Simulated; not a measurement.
**MgF+ (triplet): correlated methods under varied settings**

What do other methods and options give for MgF+ (triplet) at this geometry, and how long do they take?

The runs use an electronic-structure code, Gaussian basis; the settings change from run to run.

9 further runs of the same task are left out: 4 for a known fault of the program, 2 that didn't finish, 3 set aside as unsound or not needed.

## 1. The system

The geometry is a PBE0/def2-TZVP stationary point (not a proven minimum) of the parent state, kept for this charge and spin.

2 atoms, charge 1, spin multiplicity 3.

Atoms are counted from 1 here; the program's logs count them from 0.

Bond lengths: F1–Mg2 1.700 Å.

## 2. CCSD(T) on UHF/def2-SVPD

in.yaml reads:

```yaml
crystal:
  periodic: [false, false, false]
  atoms:
    - {symbol: F, position_ang: [0.000000, 0.000000, 0.000000]}
    - {symbol: Mg, position_ang: [0.000000, 0.000000, 1.699800]}
basis:
  gaussian: {orbitals: def2-SVPD}
total_charge: 1
magnetization: {spin_polarized: true, initial_magnetization: 2}
hamiltonian: {pseudopotentials: {relativity: scalar}}
correlation: {method: ccsd_t, electrons: outside_noble_gas, diis_vectors: 2}
```

The run is started by

```sh
$ dft run in.yaml --threads 1 --pin off --events-out ev --progress --plain --max-ram 2393MiB
```

What it wrote, cut to the lines that bear on the results:

```text
Functional definition: HF
  name "HF"
  cite "Fock, Z. Phys. 61, 126 (1930) doi:10.1007/BF01340294"
  parent pbe
[...]
381 factors; integrals over basis functions are off by at most 4.4e-4 eV
[...]
mean field -8133.48052680 eV, -298.8998962887 hartree, gradient 1.2e-6 eV, S^2 2.003353; 8 other end points of the search recorded, 0 dependent functions left out
determinant -8133.48052680 eV, -298.8998962887 hartree, with singles and doubles -8137.75516385 eV, -299.0569863029 hartree
determinant -8132.77319503 eV, -298.8739023256 hartree, with singles and doubles -8137.07418941 eV, -299.0319609540 hartree
6 core orbitals not correlated: weight in the atoms' cores, before any rotation towards them, 0.996 or more for the frozen orbitals, at most 0.003 for the correlated occupied ones
reference -8133.48052680 eV, -298.8998962887 hartree; 5, 3 occupied and 33, 35 virtual orbitals, 381 factors
second order -3.95818146 eV of doubles, -0.00000000 eV of singles
cycle   1  -4.27864134 eV  change   -1.3e-1 eV  update   1.9e-2
[...]
cycle  11  -4.29778168 eV  change    2.3e-6 eV  update   9.6e-6
perturbative correction -0.05138948 eV, -0.0018885284 hartree
Total energy: -8137.82969795 eV, -299.0597253807 hartree
Relativity: scalar
```

It took 12 s on 1 thread of Intel Xeon at 2.50GHz, shared host.

From the report: ⟨S²⟩ of the determinant 2.003 (pure triplet: 2.00); correlation -4.3492 eV; T1 0.009; largest double amplitude 0.04.

## 3. MP2 on ROHF/STO-3G

in.yaml reads:

```yaml
crystal:
  periodic: [false, false, false]
  atoms:
    - {symbol: F, position_ang: [0.000000, 0.000000, 0.000000]}
    - {symbol: Mg, position_ang: [0.000000, 0.000000, 1.699800]}
basis:
  gaussian: {orbitals: STO-3G}
total_charge: 1
magnetization: {spin_polarized: false, initial_magnetization: 2}
correlation: {method: mp2, electrons: outside_noble_gas}
output: {forces: true}
```

Same command.

What it wrote, cut to the lines that bear on the results:

```text
Functional definition: HF
  name "HF"
  cite "Fock, Z. Phys. 61, 126 (1930) doi:10.1007/BF01340294"
  parent pbe
[...]
154 factors; integrals over basis functions are off by at most 2.4e-4 eV
[...]
mean field -8025.86366469 eV, -294.9450495514 hartree, gradient 4.4e-6 eV, S^2 2.000000; 6 other end points of the search recorded, 0 dependent functions left out
[...]
6 core orbitals not correlated: weight in the atoms' cores, before any rotation towards them, 0.996 or more for the frozen orbitals, at most 0.004 for the correlated occupied ones
reference -8025.86366469 eV, -294.9450495514 hartree; 5, 3 occupied and 3, 5 virtual orbitals, 154 factors
second order -0.10419226 eV of doubles, -0.00912365 eV of singles
[...]
Total energy: -8025.97698060 eV, -294.9492138343 hartree
Atom 0 at     0.000000     0.000000     0.000000 Å, force     0.000000     0.000000    -5.930486 eV/Å
Atom 1 at     0.000000     0.000000     1.699800 Å, force    -0.000000    -0.000000     5.930486 eV/Å
Dipole moment:     0.000000     0.000000     0.258495 e Å
```

It took 2.4 s on 1 thread of Intel Xeon at 2.50GHz, shared host.

## 4. CCSD(T) on ROHF/def2-SVPD

in.yaml reads:

```yaml
crystal:
  periodic: [false, false, false]
  atoms:
    - {symbol: F, position_ang: [0.000000, 0.000000, 0.000000]}
    - {symbol: Mg, position_ang: [0.000000, 0.000000, 1.699800]}
basis:
  gaussian: {orbitals: def2-SVPD}
total_charge: 1
magnetization: {spin_polarized: false, initial_magnetization: 2}
correlation: {method: ccsd_t, electrons: outside_noble_gas}
scf: {omitted_lower_state_checks: [cluster_reference]}
output: {forces: true}
```

Same command.

What it wrote, cut to the lines that bear on the results:

```text
Functional definition: HF
  name "HF"
  cite "Fock, Z. Phys. 61, 126 (1930) doi:10.1007/BF01340294"
  parent pbe
[...]
381 factors; integrals over basis functions are off by at most 4.4e-4 eV
[...]
mean field -8123.50203592 eV, -298.5331935126 hartree, gradient 2.0e-6 eV, S^2 2.000000; 8 other end points of the search recorded, 0 dependent functions left out
6 core orbitals not correlated: weight in the atoms' cores, before any rotation towards them, 0.996 or more for the frozen orbitals, at most 0.003 for the correlated occupied ones
reference -8123.50203592 eV, -298.5331935126 hartree; 5, 3 occupied and 33, 35 virtual orbitals, 381 factors
second order -3.99004761 eV of doubles, -0.08003579 eV of singles
cycle   1  -4.31451289 eV  change   -2.4e-1 eV  update   3.3e-2
[...]
cycle  15  -4.40450090 eV  change   -1.4e-7 eV  update   1.7e-7
perturbative correction -0.05195294 eV, -0.0019092352 hartree
[...]
Total energy: -8127.95848975 eV, -298.6969651703 hartree
Atom 0 at     0.000000     0.000000     0.000000 Å, force    -0.000000    -0.000000    -6.677212 eV/Å
Atom 1 at     0.000000     0.000000     1.699800 Å, force    -0.000000     0.000000     6.677212 eV/Å
Dipole moment:     0.000000     0.000000     0.173183 e Å
Checks for a lower state left out: cluster_reference
```

Run time: 21 s. Hardware: 1 thread of Intel Xeon at 2.50GHz, shared host.

From the report: correlation -4.4565 eV; T1 0.012; largest double amplitude 0.04.

## 5. NEVPT2(4,5)/6-31G

in.yaml reads:

```yaml
crystal:
  periodic: [false, false, false]
  atoms:
    - {symbol: F, position_ang: [0.000000, 0.000000, 0.000000]}
    - {symbol: Mg, position_ang: [0.000000, 0.000000, 1.699800]}
basis:
  gaussian: {orbitals: 6-31G}
total_charge: 1
magnetization: {spin_polarized: false, initial_magnetization: 2}
correlation: {method: sc_nevpt2, electrons: valence, active_space: {window: {electrons: 4, orbitals: 5}}}
output: {forces: true}
```

The command is unchanged.

What it wrote, cut to the lines that bear on the results:

```text
Functional definition: HF
  name "HF"
  cite "Fock, Z. Phys. 61, 126 (1930) doi:10.1007/BF01340294"
  parent pbe
[...]
212 factors; integrals over basis functions are off by at most 2.7e-4 eV
[...]
mean field -8126.92685308 eV, -298.6590532218 hartree, gradient 9.2e-7 eV, S^2 2.000000; 8 other end points of the search recorded, 0 dependent functions left out
reference -8126.92685308 eV, -298.6590532218 hartree; 11, 9 occupied and 11, 13 virtual orbitals, 212 factors
state -8127.47824489 eV, -298.6793164970 hartree
state -8127.47824489 eV, -298.6793164970 hartree; corrected -8129.22663890 eV, -298.7435687919 hartree
[...]
Total energy: -8129.22663890 eV, -298.7435687919 hartree
Atom 0 at     0.000000     0.000000     0.000000 Å, force    -0.000000     0.000000    -7.306809 eV/Å
Atom 1 at     0.000000     0.000000     1.699800 Å, force     0.000000    -0.000000     7.306809 eV/Å
Dipole moment:    -0.000885     0.000000     0.241247 e Å
```

Wall time 21 s (1 thread of Intel Xeon at 2.50GHz, shared host).

From the report: 100 determinants; active occupations 1.99, 1.00, 1.00, 0.01, 0.00.

## 6. CASSCF(8,7)/def2-SVPD

in.yaml reads:

```yaml
crystal:
  periodic: [false, false, false]
  atoms:
    - {symbol: F, position_ang: [0.000000, 0.000000, 0.000000]}
    - {symbol: Mg, position_ang: [0.000000, 0.000000, 1.699800]}
basis:
  gaussian: {orbitals: def2-SVPD}
total_charge: 1
magnetization: {spin_polarized: false, initial_magnetization: 2}
correlation: {active_space: {window: {electrons: 8, orbitals: 7}}}
```

Same command.

What it wrote:

```text
Functional definition: HF
  name "HF"
  cite "Fock, Z. Phys. 61, 126 (1930) doi:10.1007/BF01340294"
  parent pbe
  exchange = exact_x
  correlation = 0
381 factors; integrals over basis functions are off by at most 4.4e-4 eV
mean field evaluation 1: about -8121.4827 eV, gradient 3.2e1 eV
mean field evaluation 2: about -8121.5519 eV, gradient 3.1e1 eV
mean field evaluation 4: about -8123.4775 eV, gradient 1.2e0 eV
mean field evaluation 8: about -8123.5013 eV, gradient 2.2e-1 eV
mean field evaluation 16: about -8122.6692 eV, gradient 6.5e0 eV
mean field evaluation 32: about -8122.7998 eV, gradient 2.5e-6 eV
mean field evaluation 64: about -8123.4169 eV, gradient 1.5e0 eV
mean field -8123.50203592 eV, -298.5331935126 hartree, gradient 2.0e-6 eV, S^2 2.000000; 8 other end points of the search recorded, 0 dependent functions left out
reference -8123.50203592 eV, -298.5331935126 hartree; 11, 9 occupied and 33, 35 virtual orbitals, 381 factors
state -8124.56815602 eV, -298.5723727036 hartree
Total energy: -8124.56815602 eV, -298.5723727036 hartree
```

It took 42 s on 1 thread of Intel Xeon at 2.50GHz, shared host.

From the report: 1,225 determinants; active occupations 2.00, 1.99, 1.99, 1.00, 1.00, 0.01, 0.01.

## 7. BCCD(T) on ROHF/def2-mTZVP

in.yaml reads:

```yaml
crystal:
  periodic: [false, false, false]
  atoms:
    - {symbol: F, position_ang: [0.000000, 0.000000, 0.000000]}
    - {symbol: Mg, position_ang: [0.000000, 0.000000, 1.699800]}
basis:
  gaussian: {orbitals: def2-mTZVP}
total_charge: 1
magnetization: {spin_polarized: false, initial_magnetization: 2}
correlation: {method: bccd_t, electrons: all}
accuracy: high
output: {forces: true}
```

Same command.

What it wrote, cut to the lines that bear on the results:

```text
Functional definition: HF
  name "HF"
  cite "Fock, Z. Phys. 61, 126 (1930) doi:10.1007/BF01340294"
  parent pbe
[...]
569 factors; integrals over basis functions are off by at most 3.8e-9 eV
[...]
mean field -8128.59589742 eV, -298.7203894700 hartree, gradient 2.1e-8 eV, S^2 2.000000; 8 other end points of the search recorded, 0 dependent functions left out
[...]
determinant -8128.59589742 eV, -298.7203894700 hartree, with singles and doubles -8135.39210135 eV, -298.9701453579 hartree
determinant -8127.89599109 eV, -298.6946683868 hartree, with singles and doubles -8134.72093948 eV, -298.9454806142 hartree
reference -8128.59589742 eV, -298.7203894700 hartree; 11, 9 occupied and 22, 24 virtual orbitals, 569 factors
second order -6.38848487 eV of doubles, -0.07303355 eV of singles
cycle   1  -6.78848497 eV  change    7.7e-3 eV  update   4.1e-3
[...]
cycle  17  -6.78567101 eV  change  -2.5e-10 eV  update  7.0e-10
perturbative correction -0.09655248 eV, -0.0035482381 hartree
[...]
Total energy: -8135.47812091 eV, -298.9733065183 hartree
Atom 0 at     0.000000     0.000000     0.000000 Å, force     0.000000    -0.000000    -6.372547 eV/Å
Atom 1 at     0.000000     0.000000     1.699800 Å, force    -0.000000     0.000000     6.372547 eV/Å
Dipole moment:     0.000000     0.000000     0.291464 e Å
```

Run time: 73 s. Hardware: 1 thread of Intel Xeon at 2.50GHz, shared host.

From the report: correlation -6.8822 eV; largest double amplitude 0.03.

## 8. The runs in one table

```csv
level,correlated,functions,energy (eV),time
CCSD(T) on UHF/def2-SVPD (relativity set),outside noble gas,44,-8137.8297,12 s
MP2 on ROHF/STO-3G,outside noble gas,14,-8025.9770,2.4 s
CCSD(T) on ROHF/def2-SVPD,outside noble gas,44,-8127.9585,21 s
"NEVPT2(4,5)/6-31G",valence,22,-8129.2266,21 s
"CASSCF(8,7)/def2-SVPD",,44,-8124.5682,42 s
BCCD(T) on ROHF/def2-mTZVP,all,33,-8135.4781,73 s
```

## 9. Outcome

| quantity | value |
| --- | --- |
| runs | 6 |
| quickest | MP2 on ROHF/STO-3G, 2.4 s |
| slowest | BCCD(T) on ROHF/def2-mTZVP, 73 s |

What this shows: Total energies in different bases, with other cores or another treatment of relativity can't be set against each other. BCCD(T) on ROHF/def2-mTZVP took 31 times as long as MP2 on ROHF/STO-3G; the jobs differ in more than the method.
